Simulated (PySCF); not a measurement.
# SiH3Cl (chlorosilane) at BLYP/aug-cc-pVDZ

What is the energy change on altering one bond length of SiH3Cl (chlorosilane) at BLYP/aug-cc-pVDZ? Input form: a Python script.

The results are computed with PySCF 2.14.0.

3 further runs of the same task are left out: 3 set aside as unsound or not needed. Runs told in other sessions of the task aren't counted.

**The experiment to reproduce.**

NIST CCCBDB quotes, for the gas: dipole moment 1.31 D.

The runs below are set against these values where they give the same quantity.

## 1. The system as given

SiH3Cl: 5 atoms, total charge 0, spin state singlet. SMILES: `[SiH3]Cl`. The shape is that of a PBE0-D4/def2-TZVP optimisation.

Bond lengths: Si1–Cl2 2.054 Å, Si1–H3 1.481 Å, Si1–H4 1.481 Å, Si1–H5 1.481 Å. Angles: Cl2–Si1–H3 108.5°, Cl2–Si1–H4 108.5°, Cl2–Si1–H5 108.5°, H3–Si1–H4 110.4°, H3–Si1–H5 110.4°, H4–Si1–H5 110.4°.

## 2. The energy at BLYP/aug-cc-pVDZ

Input file run.py:

```python
from pyscf import gto, dft

molecule = gto.M(
    atom=[
    ('Si', (-0.112000, 0.018600, -0.030900)),
    ('Cl', (1.838300, -0.513500, 0.329900)),
    ('H', (-0.950900, -0.488300, 1.079100)),
    ('H', (-0.534700, -0.585700, -1.314900)),
    ('H', (-0.190800, 1.495400, -0.104700)),
],
    verbose=3,
    max_memory=1860,
    basis='aug-cc-pvdz',
)

mf = dft.RKS(molecule, xc='blyp')
mf.conv_tol = 1e-10
mf.grids.level = 5
mf.kernel()
if not mf.converged:
    mf = mf.newton().run(mf.mo_coeff, mf.mo_occ)

energy = mf.e_tot
print('E(%s) = %.9f' % ('BLYP', energy))
```

Run with:

```bash
$ OMP_NUM_THREADS=1 python run.py
```

Output:

```text
converged SCF energy = -751.513928214937
E(BLYP) = -751.513928215
```

It took 7.8 s on 1 thread of Arm Neoverse V2, shared host; peak memory 0.39 GiB.

## 3. The distorted shape at the same level

Input file calc.py:

```python
from pyscf import gto, dft

mol = gto.Mole()
mol.atom = '''
Si    -0.032961    -3.313691     0.108958
Cl     3.652572    -4.319215     0.790771
H     -1.618252    -4.271594     2.206554
H     -0.831748    -4.455653    -2.317451
H     -0.360560     2.825896    -0.197854
'''
mol.unit = 'bohr'
mol.max_memory = 1860
mol.basis = 'aug-cc-pvdz'
mol.verbose = 4
mol.build()

ks = dft.RKS(mol)
ks.xc = 'blyp'
ks.conv_tol = 1e-10
ks.grids.level = 5
ks.kernel()
if not ks.converged:
    ks = ks.newton().run(ks.mo_coeff, ks.mo_occ)

energy = ks.e_tot
print(f'total energy: {energy:.8f} hartree')
```

Run with:

```bash
$ OMP_NUM_THREADS=1 python calc.py
```

Output:

```text
PySCF version 2.14.0

[INPUT] num. atoms = 5
[INPUT] num. electrons = 34
[INPUT] charge = 0
[INPUT] spin (= nelec alpha-beta = 2S) = 0
[INPUT] symmetry False subgroup None
[INPUT] Mole.unit = bohr
[INPUT] Symbol           X                Y                Z      unit          X                Y                Z       unit  Magmom
[INPUT]  1 Si    -0.017442210049  -1.753529761231   0.057658090547 AA   -0.032961000000  -3.313691000000   0.108958000000 Bohr   0.0
[INPUT]  2 Cl     1.932857863644  -2.285630147064   0.418457992256 AA    3.652572000000  -4.319215000000   0.790771000000 Bohr   0.0
[INPUT]  3 H     -0.856342079926  -2.260430199103   1.167658091464 AA   -1.618252000000  -4.271594000000   2.206554000000 Bohr   0.0
[INPUT]  4 H     -0.440142086828  -2.357830027367  -1.226342256624 AA   -0.831748000000  -4.455653000000  -2.317451000000 Bohr   0.0
[INPUT]  5 H     -0.190800135169   1.495399763630  -0.104699827889 AA   -0.360560000000   2.825896000000  -0.197854000000 Bohr   0.0

nuclear repulsion = 82.3809903821272
number of shells = 31
number of NR pGTOs = 133
number of NR cGTOs = 81
basis = aug-cc-pvdz
ecp = {}

******** <class 'pyscf.dft.rks.RKS'> ********
method = RKS
initial guess = minao
damping factor = 0
level_shift factor = 0
DIIS = <class 'pyscf.scf.diis.CDIIS'>
diis_start_cycle = 1
diis_space = 8
diis_damp = 0
SCF conv_tol = 1e-10
SCF conv_tol_grad = None
SCF max_cycles = 50
direct_scf = True
direct_scf_tol = 1e-13
XC library pyscf.dft.libxc version 7.0.0
    S. Lehtola, C. Steigemann, M. J.T. Oliveira, and M. A.L. Marques.,  SoftwareX 7, 1–5 (2018)
XC functionals = blyp
    A. D. Becke.,  Phys. Rev. A 38, 3098 (1988)
    C. Lee, W. Yang, and R. G. Parr.,  Phys. Rev. B 37, 785 (1988)
    B. Miehlich, A. Savin, H. Stoll, and H. Preuss.,  Chem. Phys. Lett. 157, 200 (1989)
radial grids:
    Treutler-Ahlrichs [JCP 102, 346 (1995); DOI:10.1063/1.469408] (M4) radial grids

becke partition: Becke, JCP 88, 2547 (1988); DOI:10.1063/1.454033
pruning grids: <function nwchem_prune>
grids dens level: 5
symmetrized grids: False
atomic radii adjust function: <function treutler_atomic_radii_adjust>
small_rho_cutoff = 0
Set gradient conv threshold to 1e-05
Initial guess from minao.
tot grids = 157224
init E= -751.351527752541
  HOMO = -0.215254095795893  LUMO = -0.156964805256793  gap/eV = 1.58613
cycle= 1 E= -751.303113887717  delta_E= 0.0484  |g|= 0.347  |ddm|= 1.88
  HOMO = -0.258648334186324  LUMO = -0.103844014718666  gap/eV = 4.21244
cycle= 2 E= -750.894283824695  delta_E= 0.409  |g|= 0.715  |ddm|= 1.69
  HOMO = -0.199538366596611  LUMO = -0.148085144144335  gap/eV = 1.40011
cycle= 3 E= -751.364956055488  delta_E= -0.471  |g|= 0.109  |ddm|= 1.47
  HOMO = -0.210932416042718  LUMO = -0.164388027187723  gap/eV = 1.26654
cycle= 4 E= -751.358763101965  delta_E= 0.00619  |g|= 0.131  |ddm|= 0.323
  HOMO = -0.222136139730011  LUMO = -0.169357516886337  gap/eV = 1.43618
cycle= 5 E= -751.344230698341  delta_E= 0.0145  |g|= 0.173  |ddm|= 0.479
  HOMO = -0.215593339997283  LUMO = -0.168724529678957  gap/eV = 1.27537
cycle= 6 E= -751.370164639761  delta_E= -0.0259  |g|= 0.0205  |ddm|= 0.266
  HOMO = -0.215107831704545  LUMO = -0.168608870344126  gap/eV = 1.26530
cycle= 7 E= -751.370481454269  delta_E= -0.000317  |g|= 0.00363  |ddm|= 0.0303
  HOMO = -0.214900392935546  LUMO = -0.168441797033735  gap/eV = 1.26420
cycle= 8 E= -751.370488061814  delta_E= -6.61e-06  |g|= 0.00213  |ddm|= 0.00441
  HOMO = -0.214962503549278  LUMO = -0.16850737635484  gap/eV = 1.26411
cycle= 9 E= -751.370489294956  delta_E= -1.23e-06  |g|= 0.0016  |ddm|= 0.00126
  HOMO = -0.214941461103334  LUMO = -0.168492780849239  gap/eV = 1.26393
cycle= 10 E= -751.37049023478  delta_E= -9.4e-07  |g|= 0.00114  |ddm|= 0.000717
  HOMO = -0.214919798063709  LUMO = -0.168485587541019  gap/eV = 1.26354
cycle= 11 E= -751.370491184442  delta_E= -9.5e-07  |g|= 0.000267  |ddm|= 0.00138
  HOMO = -0.214911733360247  LUMO = -0.168480553425326  gap/eV = 1.26346
cycle= 12 E= -751.370491237588  delta_E= -5.31e-08  |g|= 5.59e-05  |ddm|= 0.000329
  HOMO = -0.214911198777929  LUMO = -0.168480589292655  gap/eV = 1.26344
cycle= 13 E= -751.370491239729  delta_E= -2.14e-09  |g|= 1e-05  |ddm|= 6.64e-05
  HOMO = -0.214910753382011  LUMO = -0.168480280198449  gap/eV = 1.26344
cycle= 14 E= -751.370491239811  delta_E= -8.28e-11  |g|= 1.05e-06  |ddm|= 1.52e-05
  HOMO = -0.214910653569708  LUMO = -0.168480326119905  gap/eV = 1.26343
Extra cycle  E= -751.370491239762  delta_E= 4.97e-11  |g|= 8.66e-06  |ddm|= 1.46e-05
converged SCF energy = -751.370491239762
total energy: -751.37049124 hartree
```

Wall time 11 s (1 thread of Arm Neoverse V2, shared host); peak memory 0.39 GiB.

## 4. Results

At BLYP/aug-cc-pVDZ:

| quantity | value |
| --- | --- |
| first shape: total energy | -751.51393 Eh |
| first shape: dipole moment | 1.30 D |
| first shape: HOMO energy | -7.53 eV |
| first shape: LUMO energy | -1.10 eV |
| first shape: HOMO–LUMO gap | 6.42 eV |
| distorted shape: total energy | -751.37049 Eh |
| distorted shape: dipole moment | 2.33 D |
| distorted shape: HOMO energy | -5.85 eV |
| distorted shape: LUMO energy | -4.58 eV |
| distorted shape: HOMO–LUMO gap | 1.26 eV |
| energy change with the Si1–H5 bond stretched from 1.481 to 3.258 Å | 3.903 eV |

In words: One bond (distorted shape) is far stretched, which a spin-restricted single reference describes badly; a broken-symmetry solution may lie lower. With the Si1–H5 bond stretched from 1.481 to 3.258 Å the energy rises by 3.90 eV (377 kJ/mol). The first shape isn't relaxed at this level, so the change isn't measured from a minimum. A restricted reference can't describe the breaking bond well at this length. The measured dipole moment is 1.31 D (NIST CCCBDB); the computed value is within 0.01 D. Mulliken charges (distorted shape) run from -0.34 on Si1 to +0.36 on H4; in a basis this large or diffuse they mean little.
